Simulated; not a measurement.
# O2 (singlet): wave-function methods side by side at distance O1–O2 = 1.925 Å, 6-31G, part 2 of 2

Gaussian basis; 6-31G, core rule «outside noble gas», up to 2 orbitals frozen. Earlier steps stand in the parts before.

## (11) CASSCF and MRCISD+Q, 2 electrons in 2 orbitals

Contents of in.yaml:

```yaml
crystal:
  periodic: [false, false, false]
  atoms:
    - {symbol: O, position_ang: [0.000000, 0.000000, 0.000000]}
    - {symbol: O, position_ang: [0.000000, 0.000000, 1.925000]}
basis:
  gaussian: {orbitals: 6-31G}
correlation: {method: fic_mrcisd_q, electrons: outside_noble_gas, active_space: {window: {electrons: 2, orbitals: 2}}}
```

The run is started by

```bash
$ dft run in.yaml --threads 1 --pin off --events-out ev --progress --plain --max-ram 2393MiB
```

Standard output (excerpt; [...] marks lines left out):

```text
Functional definition: HF
  name "HF"
  cite "Fock, Z. Phys. 61, 126 (1930) doi:10.1007/BF01340294"
  parent pbe
[...]
150 factors; integrals over basis functions are off by at most 2.3e-4 eV
[...]
mean field -4063.34308548 eV, -149.3251041584 hartree, gradient 2.6e-6 eV, S^2 0.000000; 15 other end points of the search recorded, 0 dependent functions left out; unrestricted orbitals would lower it
reference -4062.14769971 eV, -149.2811745418 hartree; 8, 8 occupied and 10, 10 virtual orbitals, 150 factors
state -4065.86310483 eV, -149.4177131615 hartree
contracted CI cycle   1: correlation 0.00000000 eV, 0.0000000000 hartree, residual 2.08e1 eV
contracted CI cycle   2: correlation -5.82562011 eV, -0.2140875901 hartree, residual 4.82e0 eV
contracted CI cycle   3: correlation -6.36438661 eV, -0.2338868938 hartree, residual 2.24e0 eV
[...]
contracted CI cycle  63: correlation -3.75943406 eV, -0.1381566535 hartree, residual 5.87e-5 eV
contracted CI cycle  64: correlation -3.75943406 eV, -0.1381566535 hartree, residual 5.11e-5 eV
contracted CI cycle  65: correlation -3.75943406 eV, -0.1381566535 hartree, residual 4.60e-5 eV
contracted CI cycle  66: correlation -3.75943406 eV, -0.1381566535 hartree, residual 8.86e-5 eV
contracted CI cycle  67: correlation -3.75943406 eV, -0.1381566535 hartree, residual 7.94e-5 eV
contracted CI cycle  68: correlation -3.75943406 eV, -0.1381566535 hartree, residual 2.83e-5 eV
contracted CI cycle  69: correlation -3.75943406 eV, -0.1381566535 hartree, residual 1.35e-5 eV
state -4063.77360063 eV, -149.3409252984 hartree; corrected -4069.35253171 eV, -149.5459472343 hartree
state -4065.86310483 eV, -149.4177131615 hartree; corrected -4073.79334038 eV, -149.7091439427 hartree
[...]
the orbitals are reached from a further start. From the first start the search ends at -4064.43495372 eV, -149.3652295761 hartree
Total energy: -4073.79334038 eV, -149.7091439427 hartree
```

It took 1.8 s on 1 thread of Arm Neoverse V2, shared host.

From the report: 2 determinants; active occupations 1.21, 0.79.

## (12) CASSCF and NEVPT2, 2 electrons in 2 orbitals

Contents of in.yaml:

```yaml
crystal:
  periodic: [false, false, false]
  atoms:
    - {symbol: O, position_ang: [0.000000, 0.000000, 0.000000]}
    - {symbol: O, position_ang: [0.000000, 0.000000, 1.925000]}
basis:
  gaussian: {orbitals: 6-31G}
correlation: {method: sc_nevpt2, electrons: outside_noble_gas, active_space: {window: {electrons: 2, orbitals: 2}}}
```

Same command.

Standard output (excerpt; [...] marks lines left out):

```text
Functional definition: HF
  name "HF"
  cite "Fock, Z. Phys. 61, 126 (1930) doi:10.1007/BF01340294"
  parent pbe
[...]
150 factors; integrals over basis functions are off by at most 2.3e-4 eV
[...]
mean field -4063.34308548 eV, -149.3251041584 hartree, gradient 2.6e-6 eV, S^2 0.000000; 15 other end points of the search recorded, 0 dependent functions left out; unrestricted orbitals would lower it
reference -4062.14769971 eV, -149.2811745418 hartree; 8, 8 occupied and 10, 10 virtual orbitals, 150 factors
state -4065.86310483 eV, -149.4177131615 hartree
state -4065.86310483 eV, -149.4177131615 hartree; corrected -4071.88681447 eV, -149.6390804077 hartree
state -4063.85845033 eV, -149.3440434675 hartree
state -4063.85845033 eV, -149.3440434675 hartree; corrected -4067.55928966 eV, -149.4800468042 hartree
state -4065.86310483 eV, -149.4177131615 hartree; corrected -4071.88681447 eV, -149.6390804077 hartree
state -4064.43495372 eV, -149.3652295761 hartree
state -4064.43495372 eV, -149.3652295761 hartree; corrected -4068.06677687 eV, -149.4986966151 hartree
state -4065.86310483 eV, -149.4177131615 hartree; corrected -4071.88681447 eV, -149.6390804077 hartree
state -4063.77360063 eV, -149.3409252984 hartree
state -4063.77360063 eV, -149.3409252984 hartree; corrected -4067.57763339 eV, -149.4807209238 hartree
state -4065.86310483 eV, -149.4177131615 hartree; corrected -4071.88681447 eV, -149.6390804077 hartree
[...]
the orbitals are reached from a further start. From the first start the search ends at -4064.43495372 eV, -149.3652295761 hartree
Total energy: -4071.88681447 eV, -149.6390804077 hartree
```

Wall time 0.57 s (1 thread of Arm Neoverse V2, shared host).

From the report: 2 determinants; active occupations 1.21, 0.79.

## (13) CASSCF and MRCISD+Q, 12 electrons in 8 orbitals

Contents of in.yaml:

```yaml
crystal:
  periodic: [false, false, false]
  atoms:
    - {symbol: O, position_ang: [0.000000, 0.000000, 0.000000]}
    - {symbol: O, position_ang: [0.000000, 0.000000, 1.925000]}
basis:
  gaussian: {orbitals: 6-31G}
correlation: {method: fic_mrcisd_q, electrons: outside_noble_gas, active_space: {window: {electrons: 12, orbitals: 8}, shells: [{species: O, l: s, shell: 2}, {species: O, l: p, shell: 2}]}}
```

Launched as before.

Standard output (excerpt; [...] marks lines left out):

```text
Functional definition: HF
  name "HF"
  cite "Fock, Z. Phys. 61, 126 (1930) doi:10.1007/BF01340294"
  parent pbe
[...]
267 factors; integrals over basis functions are off by at most 2.6e-8 eV
[...]
mean field -4063.34330562 eV, -149.3251122485 hartree, gradient 7.8e-7 eV, S^2 0.000000; 15 other end points of the search recorded, 0 dependent functions left out; unrestricted orbitals would lower it
reference -4063.34330562 eV, -149.3251122485 hartree; 8, 8 occupied and 10, 10 virtual orbitals, 267 factors
state -4069.88162641 eV, -149.5653911057 hartree
contracted CI cycle   1: correlation 0.00000000 eV, 0.0000000000 hartree, residual 1.74e1 eV
contracted CI cycle   2: correlation -3.23190348 eV, -0.1187702621 hartree, residual 2.69e0 eV
contracted CI cycle   3: correlation -3.32257358 eV, -0.1221023271 hartree, residual 7.64e-1 eV
contracted CI cycle   4: correlation -3.33030736 eV, -0.1223865381 hartree, residual 1.55e-1 eV
contracted CI cycle   5: correlation -3.33063633 eV, -0.1223986274 hartree, residual 3.30e-2 eV
contracted CI cycle   6: correlation -3.33064870 eV, -0.1223990821 hartree, residual 6.74e-3 eV
contracted CI cycle   7: correlation -3.33064923 eV, -0.1223991018 hartree, residual 1.24e-3 eV
state -4069.88162641 eV, -149.5653911057 hartree; corrected -4073.34519143 eV, -149.6926747725 hartree
Total energy: -4073.34519143 eV, -149.6926747725 hartree
Checks for a lower state left out: starts, orbital_swaps
```

It took 0.87 s on 1 thread of Arm Neoverse V2, shared host.

From the report: 192 determinants; active occupations 2.00, 2.00, 1.84, 1.84, 1.56, 1.16, 1.16, 0.45.

## (14) CASSCF and NEVPT2, 12 electrons in 8 orbitals

Contents of in.yaml:

```yaml
crystal:
  periodic: [false, false, false]
  atoms:
    - {symbol: O, position_ang: [0.000000, 0.000000, 0.000000]}
    - {symbol: O, position_ang: [0.000000, 0.000000, 1.925000]}
basis:
  gaussian: {orbitals: 6-31G}
correlation: {method: sc_nevpt2, electrons: outside_noble_gas, active_space: {window: {electrons: 12, orbitals: 8}, shells: [{species: O, l: s, shell: 2}, {species: O, l: p, shell: 2}]}}
```

Same command.

Standard output (excerpt; [...] marks lines left out):

```text
Functional definition: HF
  name "HF"
  cite "Fock, Z. Phys. 61, 126 (1930) doi:10.1007/BF01340294"
  parent pbe
[...]
267 factors; integrals over basis functions are off by at most 2.6e-8 eV
[...]
mean field -4063.34330562 eV, -149.3251122485 hartree, gradient 7.8e-7 eV, S^2 0.000000; 15 other end points of the search recorded, 0 dependent functions left out; unrestricted orbitals would lower it
reference -4063.34330562 eV, -149.3251122485 hartree; 8, 8 occupied and 10, 10 virtual orbitals, 267 factors
state -4069.88162641 eV, -149.5653911057 hartree
state -4069.88162641 eV, -149.5653911057 hartree; corrected -4072.45986026 eV, -149.6601394520 hartree
Total energy: -4072.45986026 eV, -149.6601394520 hartree
Checks for a lower state left out: starts, orbital_swaps
```

Wall time 0.33 s (1 thread of Arm Neoverse V2, shared host).

From the report: 192 determinants; active occupations 2.00, 2.00, 1.84, 1.84, 1.56, 1.16, 1.16, 0.45.

## (15) Full CI

Contents of in.yaml:

```yaml
crystal:
  periodic: [false, false, false]
  atoms:
    - {symbol: O, position_ang: [0.000000, 0.000000, 0.000000]}
    - {symbol: O, position_ang: [0.000000, 0.000000, 1.925000]}
basis:
  gaussian: {orbitals: 6-31G}
correlation: {method: fci, electrons: outside_noble_gas}
```

The command is unchanged.

Standard output (excerpt; [...] marks lines left out):

```text
Functional definition: HF
  name "HF"
  cite "Fock, Z. Phys. 61, 126 (1930) doi:10.1007/BF01340294"
  parent pbe
[...]
267 factors; integrals over basis functions are off by at most 2.6e-8 eV
[...]
mean field -4063.34330562 eV, -149.3251122485 hartree, gradient 7.8e-7 eV, S^2 0.000000; 15 other end points of the search recorded, 0 dependent functions left out; unrestricted orbitals would lower it
[...]
determinant -4062.14792328 eV, -149.2811827579 hartree, with singles and doubles -4066.80757961 eV, -149.4524219695 hartree
determinant -4060.74212307 eV, -149.2295205528 hartree, with singles and doubles -4065.15977870 eV, -149.3918664030 hartree
determinant -4060.04309667 eV, -149.2038318065 hartree, with singles and doubles -4072.02740988 eV, -149.6442471938 hartree
unrestricted determinant -4067.35566875 eV, -149.4725638739 hartree, S^2 1.8225
2 core orbitals not correlated: weight in the atoms' cores, before any rotation towards them, 1.000 or more for the frozen orbitals, at most 0.000 for the correlated occupied ones
reference -4062.14792328 eV, -149.2811827579 hartree; 6, 6 occupied and 10, 10 virtual orbitals, 267 factors
state -4073.42018761 eV, -149.6954308313 hartree
2 core orbitals not correlated: weight in the atoms' cores, before any rotation towards them, 1.000 or more for the frozen orbitals, at most 0.000 for the correlated occupied ones
state -4073.42013934 eV, -149.6954290573 hartree
Total energy: -4073.42018761 eV, -149.6954308313 hartree
```

Run time: 6 min. Hardware: 1 thread of Arm Neoverse V2, shared host; peak memory 0.85 GiB.

From the report: 8,019,904 determinants, symmetry Ag.

## (16) Natural occupations

Natural occupations of the FCI state about the gap (report; correlated orbitals 3 to 12): 1.648, 1.648, 1.613, 1.328, 1.328, 0.383, 0.014, 0.014, 0.011, 0.010. The count of effectively unpaired electrons, Σ n²(2 − n)², is 3.04; a single determinant of this spin has 0.

## (17) All levels against the top one

The yardstick is full CI for this spin, exact in this basis with these frozen cores. Rows without a time come out of other runs: HF, MP2 and CCSD of CCSD(T), CCSDT of CCSDT(Q), CASSCF and MRCISD of the multireference runs. The times of RCCSD(T), UCCSD(T) include forces.

```csv
method,energy from the lowest RHF (meV),from FCI (meV),time
UHF,-6110.7,+3966.4,
RMP2,-12285.1,-2208.0,
UMP2,-9009.9,+1067.2,
CISD,-6881.4,+3195.7,0.39 s
RCCSD,-9165.9,+911.2,
UCCSD,-9789.1,+288.0,
RCCSD(T),-10512.0,-434.9,0.66 s
UCCSD(T),-9900.1,+177.0,1.6 s
BCCD(T),-10639.5,-562.4,0.75 s
RCCSDT,-10060.3,+16.8,
UCCSDT,-10020.2,+56.9,
CISDTQ,-9906.3,+170.8,4.4 s
RCCSDT(Q),-10126.4,-49.3,2.2 s
UCCSDT(Q),-10067.8,+9.3,6 s
RCCSDTQ,-10044.5,+32.6,27 s
FCI,-10077.1,0,6 min
```

Among the levels timed on like hardware and quicker than the yardstick, those that no quicker one beats, quickest first: CISD (0.39 s, +3195.7 meV); RCCSD(T) (0.66 s, -434.9 meV); UCCSD(T) (1.6 s, +177.0 meV); RCCSDT(Q) (2.2 s, -49.3 meV); UCCSDT(Q) (6 s, +9.3 meV).

Left out of the table: CASSCF pair, NEVPT2 pair, MRCISD pair, MRCISD+Q pair, CASSCF valence, NEVPT2 valence, MRCISD valence, MRCISD+Q valence (the active space lost an orbital or holds another state than full CI finds).


The program flags RCCSD(T), BCCD(T), RCCSDT(Q), UCCSDT(Q), RCCSDTQ as in doubt (see the logs), so those rows may rest on another solution; read them beside their warnings.

## (18) Outcome

What follows sums up all 2 parts.

| quantity | value |
| --- | --- |
| FCI from the RHF energy | -10.0771 eV |
| RMP2 from FCI | -2208.0 meV |
| UMP2 from FCI | +1067.2 meV |
| RCCSD from FCI | +911.2 meV |
| RCCSD(T) from FCI | -434.9 meV |
| UCCSD(T) from FCI | +177.0 meV |
| RCCSDT(Q) from FCI | -49.3 meV |
| UCCSDT(Q) from FCI | +9.3 meV |
| levels within 1 kcal/mol (43 meV) | RCCSDT, UCCSDT(Q), RCCSDTQ |
| T1 diagnostic | 0.031 |
| effectively unpaired electrons | 3.04 |

**Reading.** RCCSD(T) lands -434.9 meV from the yardstick (4.3 % of the correlation energy). CCSD(T) misses by -434.9 meV on the restricted determinant and by +177.0 meV on the unrestricted one; the two need not hold the same state or core. RMP2, RCCSD(T), BCCD(T), RCCSDT(Q) fall below full CI, which methods that aren't variational can do. The occupations show strong static correlation (3.0 unpaired electrons where one determinant has 0). Coupled cluster took another determinant than the lowest Hartree-Fock one. These misses are within one basis, not against nature.

Huber and Herzberg's tables give the ground state of this molecule as 3Σg-; the runs here treat another spin state.

For cost: UCCSDT(Q) gets within 9.3 meV in 6 s, where FCI took 6 min; the quickest level in the cost chart, CISD, takes 0.39 s and misses by 3195.7 meV.
